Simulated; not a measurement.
**BCl (singlet): trial inputs and their diagnosis**

2 inputs are run for BCl (singlet) as typed; the log has to tell whether the result can be used and what must change.

Computed with an electronic-structure code, Gaussian basis. Level: the settings change from run to run.

15 further runs of the same task are left out: 3 that didn't finish, 12 set aside as unsound or not needed.

## (1) The geometry

The geometry is a PBE0/def2-TZVP stationary point (not a proven minimum) of the parent state, kept for this charge and spin.

2 atoms, charge 0, spin multiplicity 1.

Atoms are counted from 1 here; the program's logs count them from 0.

Bond lengths: B1–Cl2 1.697 Å.

As a file:

```xyz
2
charge 0, multiplicity 1
B     0.0000    0.0000    0.0000
Cl    0.0000    0.0000    1.6966
```

## (2) Try 1

in.yaml

```yaml
crystal:
  periodic: [false, false, false]
  atoms:
    - {symbol: B, position_ang: [0.000000, 0.000000, 0.000000]}
    - {symbol: Cl, position_ang: [0.000000, 0.000000, 1.696600]}
basis:
  gaussian: {orbitals: 6-31G}
hamiltonian: {xc: pbe}
correlation: {method: fic_mrcisd_q, electrons: outside_noble_gas, active_space: {window: {electrons: 2, orbitals: 2}}}
accuracy: high
scf: {lower_state_search: off}
```

Started as:

```bash
$ dft run in.yaml --threads 1 --pin off --events-out ev --progress --plain --max-ram 2393MiB
```

Log:

```text
Error: invalid value for `correlation.active_space`: it starts from restricted Hartree–Fock orbitals; set hamiltonian.xc: hf without magnetization.spin_polarized
```

Run time: 0.03 s. Hardware: 1 thread of Arm Neoverse V2, shared host.

Diagnosis: The run was refused. An active space is asked on a functional's orbitals. To mend it, start from Hartree-Fock.

## (3) Try 2

in.yaml

```yaml
crystal:
  periodic: [false, false, false]
  atoms:
    - {symbol: B, position_ang: [0.000000, 0.000000, 0.000000]}
    - {symbol: Cl, position_ang: [0.000000, 0.000000, 1.696600]}
basis:
  gaussian: {orbitals: 6-31G}
magnetization: {spin_polarized: true, initial_magnetization: 8}
correlation: {method: mp2, electrons: outside_noble_gas}
output: {forces: true}
```

Launched as before.

Log:

```text
Functional definition: HF
  name "HF"
  cite "Fock, Z. Phys. 61, 126 (1930) doi:10.1007/BF01340294"
  parent pbe
  exchange = exact_x
  correlation = 0
266 factors; integrals over basis functions are off by at most 1.6e-4 eV
mean field evaluation 1: about -13126.3542 eV, gradient 2.3e1 eV
mean field evaluation 2: about -13127.6164 eV, gradient 2.2e1 eV
mean field evaluation 4: about -13133.0495 eV, gradient 2.0e0 eV
mean field evaluation 8: about -13133.3422 eV, gradient 1.7e-1 eV
mean field evaluation 16: about -13133.3448 eV, gradient 2.8e-6 eV
a density is far from that of the atoms, so the factors are made again for it
295 factors; integrals over basis functions are off by at most 2.2e-5 eV
mean field evaluation 32: about -13133.3458 eV, gradient 1.0e-6 eV
mean field -13133.34581860 eV, -482.6415567319 hartree, gradient 2.5e-6 eV, S^2 20.000344; 2 other end points of the search recorded, 0 dependent functions left out
6 core orbitals not correlated: weight in the atoms' cores, before any rotation towards them, 1.000 or more for the frozen orbitals, at most 0.000 for the correlated occupied ones
reference -13133.34581860 eV, -482.6415567319 hartree; 9, 1 occupied and 7, 15 virtual orbitals, 295 factors
second order -0.58616481 eV of doubles, -0.00000000 eV of singles
the calculation of the forces begins
Total energy: -13133.93198341 eV, -482.6630978915 hartree
Atom 0 at     0.000000     0.000000     0.000000 Å, force    -0.000000     0.000000   -26.734381 eV/Å
Atom 1 at     0.000000     0.000000     1.696600 Å, force     0.000000     0.000000    26.734381 eV/Å
Dipole moment:    -0.000000     0.000000     1.379891 e Å
```

It took 0.27 s on 1 thread of Arm Neoverse V2, shared host.

**Diagnosis.** The run converged, which proves nothing about the input. Far too many unpaired electrons are asked for. Its energy belongs to the state of multiplicity 9, not to the singlet that was meant. Fix: set initial_magnetization to that of the wanted state.

## (4) Summary

| try | level | ended | cause | time |
| --- | --- | --- | --- | --- |
| 1 | MRCISD+Q(2,2)/6-31G | refused | an active space is asked on a functional's orbitals | 0.03 s |
| 2 | MP2 on UHF/6-31G | converged | far too many unpaired electrons are asked for | 0.27 s |

1 refused, 1 converged. The input that converges on a wrong geometry or spin is the dangerous one: no error points at it, so geometry and ⟨S²⟩ have to be checked.
